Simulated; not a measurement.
MnF₂ (rutile): measured values beside static-lattice DFT from the program (plane waves, PAW), each functional on its own relaxed cell.

Basis and source of the measured values:
- a, c: temperature not stated; as given in Cinthia Antunes Corrêa, Karel Výborný, Physical review. B. (2018), arXiv:1805.11339
- gap: the source doubts the polymorph; temperature not stated; as given in Protik Das, Timur Bazhirov, Journal of Physics Conference Series (2019), arXiv:1808.05325

| quantity | measured | r²SCAN |
|---|---|---|
| a (Å) | 4.874 | ? |
| c (Å) | 3.311 | ? |
| gap (eV) | 9.90 | ? |

Task: Fill in the missing entries.

Result: 
- a (Å), r²SCAN: 4.867
- c (Å), r²SCAN: 3.294
- gap (eV), r²SCAN: 3.00

Where the basis is not the static lattice, differences also hold thermal and zero-point effects, which the calculations leave out.

Spin orders computed, not proven ground states: MnF2, rutile antiferromagnetic. The cell was relaxed under the symmetry of its start. No Hubbard U is applied.

Potentials: the later of the program's two PAW sets.

The program is a plane-wave DFT code.
